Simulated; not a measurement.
# AlH (singlet): correlated methods under varied settings at distance Al1–H2 = 3.737 Å

Aim: run AlH (singlet) at one geometry under a spread of methods and options, and see what each costs and gives.

The runs use an electronic-structure code, Gaussian basis; the settings change from run to run.

17 further runs of the same task are left out: 10 that didn't finish, 7 set aside as unsound or not needed.

## (1) The system

The geometry derives from a PBE0/def2-TZVP stationary point (not a proven minimum). One bond is set to the value named and the two fragments are kept rigid.

2 atoms, charge 0, spin multiplicity 1.

Atoms are counted from 1 here; the program's logs count them from 0.

No contacts short enough for the rule that draws bonds.

## (2) BCCD on RHF/cc-pVQZ

The input, in.yaml:

```yaml
crystal:
  periodic: [false, false, false]
  atoms:
    - {symbol: Al, position_ang: [0.000000, 0.000000, 0.000000]}
    - {symbol: H, position_ang: [0.000000, 0.000000, 3.737000]}
basis:
  gaussian: {orbitals: cc-pVQZ}
magnetization: {spin_polarized: false}
hamiltonian: {pseudopotentials: {relativity: none}}
correlation: {method: bccd, electrons: valence}
accuracy: high
scf: {lower_state_search: off}
```

Run with:

```console
> dft run in.yaml --threads 1 --pin off --events-out ev --progress --plain --max-ram 2393MiB
```

Standard output, shortened:

```text
Functional definition: HF
  name "HF"
  cite "Fock, Z. Phys. 61, 126 (1930) doi:10.1007/BF01340294"
  parent pbe
[...]
1074 factors; integrals over basis functions are off by at most 3.6e-9 eV
[...]
mean field -6594.09503995 eV, -242.3285230800 hartree, gradient 3.4e-8 eV, S^2 0.000000; 0 other end points of the search recorded, 0 dependent functions left out
5 core orbitals not correlated: weight in the atoms' cores, before any rotation towards them, 1.000 or more for the frozen orbitals, at most 0.000 for the correlated occupied ones
reference -6594.09503995 eV, -242.3285230800 hartree; 2, 2 occupied and 82, 82 virtual orbitals, 1074 factors
second order -1.90844961 eV of doubles, -0.00000000 eV of singles
cycle   1  -2.29727614 eV  change   -3.9e-1 eV  update   1.5e-1
[...]
cycle  30  -2.91917249 eV  change   4.5e-11 eV  update  2.3e-10
Total energy: -6597.01421244 eV, -242.4358006902 hartree
Checks for a lower state left out: stability, starts, cluster_reference, orbital_swaps, neighbouring_geometries, increment
```

It took 3.4 s on 1 thread of Arm Neoverse V2, shared host; peak memory 0.42 GiB.

From the report: correlation -2.9192 eV; largest double amplitude 0.45.

## (3) MP2 on UHF/def2-SVP

The input, in.yaml:

```yaml
crystal:
  periodic: [false, false, false]
  atoms:
    - {symbol: Al, position_ang: [0.000000, 0.000000, 0.000000]}
    - {symbol: H, position_ang: [0.000000, 0.000000, 3.737000]}
basis:
  gaussian: {orbitals: def2-SVP}
magnetization: {spin_polarized: true, initial_magnetization: 0}
correlation: {method: mp2, electrons: valence}
output: {forces: true}
```

The command is unchanged.

Standard output, shortened:

```text
Functional definition: HF
  name "HF"
  cite "Fock, Z. Phys. 61, 126 (1930) doi:10.1007/BF01340294"
  parent pbe
[...]
212 factors; integrals over basis functions are off by at most 8.8e-5 eV
[...]
mean field -6593.05921027 eV, -242.2904570412 hartree, gradient 7.8e-6 eV, S^2 0.958575; 13 other end points of the search recorded, 0 dependent functions left out
5 core orbitals not correlated: weight in the atoms' cores, before any rotation towards them, 1.000 or more for the frozen orbitals, at most 0.000 for the correlated occupied ones
reference -6593.05921027 eV, -242.2904570412 hartree; 2, 2 occupied and 16, 16 virtual orbitals, 212 factors
second order -0.81009090 eV of doubles, -0.00000000 eV of singles
[...]
Total energy: -6593.86930116 eV, -242.3202273326 hartree
Atom 0 at     0.000000     0.000000     0.000000 Å, force     0.000000     0.000000     0.152897 eV/Å
Atom 1 at     0.000000     0.000000     3.737000 Å, force    -0.000000    -0.000000    -0.152897 eV/Å
Dipole moment:     0.000000    -0.000000    -0.124446 e Å
```

Run time: 0.27 s. Hardware: 1 thread of Arm Neoverse V2, shared host.

From the report: ⟨S²⟩ of the determinant 0.959 (pure singlet: 0.00). The determinant is far from a pure spin state, so its energy mixes those of several spin states (harmless only where they are near-degenerate, as at dissociation).

## (4) HF/def2-SVPD

The input, in.yaml:

```yaml
crystal:
  periodic: [false, false, false]
  atoms:
    - {symbol: Al, position_ang: [0.000000, 0.000000, 0.000000]}
    - {symbol: H, position_ang: [0.000000, 0.000000, 3.737000]}
basis:
  gaussian: {orbitals: def2-SVPD}
magnetization: {spin_polarized: false}
hamiltonian: {xc: hf}
scf: {lower_state_search: light}
output: {orbitals: {seedname: orbitals}}
```

Launched as before.

Standard output:

```text
Functional definition: HF
  name "HF"
  cite "Fock, Z. Phys. 61, 126 (1930) doi:10.1007/BF01340294"
  parent pbe
  exchange = exact_x
  correlation = 0
348 factors; their error is unknown
mean field evaluation 1: about -6589.5184 eV, gradient 1.1e1 eV
mean field evaluation 2: about -6591.0536 eV, gradient 3.2e0 eV
mean field evaluation 4: about -6591.1504 eV, gradient 1.9e-1 eV
mean field evaluation 8: about -6591.5101 eV, gradient 4.2e-4 eV
mean field -6591.51012257 eV, -242.2335291185 hartree, gradient 1.1e-5 eV, S^2 0.000000; 0 other end points of the search recorded, 0 dependent functions left out
reference -6591.51012257 eV, -242.2335291185 hartree; 7, 7 occupied and 25, 25 virtual orbitals, 348 factors
Total energy: -6591.51012257 eV, -242.2335291185 hartree
```

Run time: 0.09 s. Hardware: 1 thread of Arm Neoverse V2, shared host.

## (5) BCCD/def2-TZVP

The input, in.yaml:

```yaml
crystal:
  periodic: [false, false, false]
  atoms:
    - {symbol: Al, position_ang: [0.000000, 0.000000, 0.000000]}
    - {symbol: H, position_ang: [0.000000, 0.000000, 3.737000]}
basis:
  gaussian: {orbitals: def2-TZVP}
magnetization: {spin_polarized: false}
hamiltonian: {xc: {name: PBE0}}
correlation: {method: bccd, electrons: outside_noble_gas}
scf: {lower_state_search: off}
output: {forces: true}
```

Same command.

Standard output, shortened:

```text
Functional definition: PBE0
  name "PBE0"
  cite "Adamo & Barone, J. Chem. Phys. 110, 6158 (1999) doi:10.1063/1.478522"
  cite "Perdew, Burke & Ernzerhof, Phys. Rev. Lett. 77, 3865 (1996) doi:10.1103/PhysRevLett.77.3865"
  parent pbe
[...]
274 factors; integrals over basis functions are off by at most 9.8e-4 eV
[...]
mean field -6605.30386045 eV, -242.7404396356 hartree, gradient 2.6e-6 eV, S^2 0.000000; 0 other end points of the search recorded, 0 dependent functions left out; unrestricted orbitals would lower it
5 core orbitals not correlated: weight in the atoms' cores, before any rotation towards them, 1.000 or more for the frozen orbitals, at most 0.000 for the correlated occupied ones
reference -6593.57290366 eV, -242.3093349253 hartree; 2, 2 occupied and 36, 36 virtual orbitals, 274 factors
second order -2.10319882 eV of doubles, -0.18345191 eV of singles
cycle   1  -2.29439560 eV  change   -4.0e-1 eV  update   1.2e-1
[...]
cycle  18  -3.08984895 eV  change   -3.4e-7 eV  update   2.0e-7
WARN: these amplitudes may be one of several solutions (largest doubles amplitude 0.50, level shift 2.22 eV)
[...]
Total energy: -6596.66275261 eV, -242.4228847797 hartree
Atom 0 at     0.000000     0.000000     0.000000 Å, force    -0.000000     0.000000     0.582303 eV/Å
Atom 1 at     0.000000     0.000000     3.737000 Å, force    -0.000000     0.000000    -0.582303 eV/Å
Dipole moment:     0.000000     0.000000    -0.444654 e Å
Checks for a lower state left out: starts, cluster_reference, orbital_swaps, neighbouring_geometries, increment
```

Wall time 1.3 s (1 thread of Arm Neoverse V2, shared host).

From the report: correlation -3.0898 eV; largest double amplitude 0.50. The report flags that the cluster equations may have other roots.

## (6) CCSDT(Q)/B/cc-pVDZ

The input, in.yaml:

```yaml
crystal:
  periodic: [false, false, false]
  atoms:
    - {symbol: Al, position_ang: [0.000000, 0.000000, 0.000000]}
    - {symbol: H, position_ang: [0.000000, 0.000000, 3.737000]}
basis:
  gaussian: {orbitals: cc-pVDZ}
magnetization: {spin_polarized: false}
hamiltonian: {xc: {name: r2SCAN}, pseudopotentials: {relativity: scalar}}
correlation: {method: ccsdt_q_b, electrons: outside_noble_gas, diis_vectors: 1}
```

Launched as before.

Standard output, shortened:

```text
Functional definition: r2SCAN
  name "r2SCAN"
  cite "Furness, Kaplan, Ning, Perdew & Sun, J. Phys. Chem. Lett. 11, 8208 (2020) doi:10.1021/acs.jpclett.0c02405"
  cite "Furness, Kaplan, Ning, Perdew & Sun, J. Phys. Chem. Lett. 11, 9248 (2020) doi:10.1021/acs.jpclett.0c03077"
  parent r2scan
[...]
379 factors; integrals over basis functions are off by at most 1.5e-7 eV
[...]
mean field -6618.24697218 eV, -243.2160902187 hartree, gradient 1.3e-6 eV, S^2 0.000000; 2 other end points of the search recorded, 0 dependent functions left out; unrestricted orbitals would lower it
unrestricted determinant -6606.10069528 eV, -242.7697227758 hartree, S^2 0.9640
5 core orbitals not correlated: weight in the atoms' cores, before any rotation towards them, 1.000 or more for the frozen orbitals, at most 0.000 for the correlated occupied ones
reference -6604.14842897 eV, -242.6979783122 hartree; 2, 2 occupied and 16, 16 virtual orbitals, 379 factors
second order -2.14222906 eV of doubles, -0.23254719 eV of singles
cycle   1  -2.34007629 eV  change   -5.6e-1 eV  update   1.1e-1
[...]
cycle  31  -3.40348029 eV  change   -3.9e-8 eV  update   4.4e-8
perturbative correction -0.00399110 eV, -0.0001466702 hartree
WARN: these amplitudes may be one of several solutions (largest doubles amplitude 0.58, level shift 3.44 eV)
Total energy: -6607.55590036 eV, -242.8232005761 hartree
Relativity: scalar
```

Wall time 1.3 s (1 thread of Arm Neoverse V2, shared host).

From the report: correlation -3.4075 eV; T1 0.074; largest double amplitude 0.58. The orbitals are Kohn-Sham ones, so correlation energy and T1 don't compare with those on Hartree-Fock orbitals. The report flags that the cluster equations may have other roots.

## (7) The runs in one table

 † marks a result that the program doubts.

```csv
level,correlated,functions,energy (eV),time
BCCD on RHF/cc-pVQZ,valence,89,-6597.0142,3.4 s
MP2 on UHF/def2-SVP,valence,23,-6593.8693,0.27 s
HF/def2-SVPD,,32,-6591.5101,0.09 s
BCCD/def2-TZVP (on PBE0 orbitals) †,outside noble gas,43,-6596.6628,1.3 s
"CCSDT(Q)/B/cc-pVDZ (on r2SCAN orbitals, relativity set) †",outside noble gas,23,-6607.5559,1.3 s
```

## (8) Outcome

| quantity | value |
| --- | --- |
| runs | 5 |
| quickest | HF/def2-SVPD, 0.09 s |
| slowest | BCCD on RHF/cc-pVQZ, 3.4 s |

**Reading.** Total energies in different bases, with other cores or another treatment of relativity can't be set against each other. BCCD on RHF/cc-pVQZ took 38 times as long as HF/def2-SVPD; the jobs differ in more than the method.
